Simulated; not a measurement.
According to r²SCAN (plane waves, PAW), Ir in the fcc (Cu type) structure (Fm-3m) relaxes to a = 3.844 Å. Ir has 12 nearest neighbours from 2.72 Å (cuboctahedral).

Electronic character: metallic (no gap). Gap from r²SCAN with spin–orbit coupling: none (metallic).

The bulk modulus is 377 GPa. The relaxed-ion elastic constants in GPa are C11 = 635, C12 = 249, C44 = 277. The elastic constants imply a Debye temperature near 445 K.

Measured, for comparison: a (Å) 3.831 [static lattice; 0 K; as given in Daniel Mejia-Rodriguez, S. B. Trickey, Physical review. B. (2018), arXiv:1807.09216] against 3.844; B₀ (GPa) 365 [static lattice; 0 K; as given in H. Levämäki, M. P. J. Punkkinen, K. Kokko et al., Physical Review B (2014), arXiv:1402.3671] against 377; C11 (GPa) 590 [temperature not stated; as given in Michael J. Mehl, Dimitrios A. Papaconstantopoulos, Physical review. B, Condensed matter (1996), arXiv:mtrl-th/9602003] against 635. The calculation is for a static lattice.

The r²SCAN relaxation kept the symmetry of its start. No spin polarisation was allowed. As this level gives no gap, shear constants depend on the k-mesh and smearing (Fermi–Dirac, 0.1 eV here). Spin–orbit coupling is left out wherever it is not named.

Potentials: the later of the program's two PAW sets.
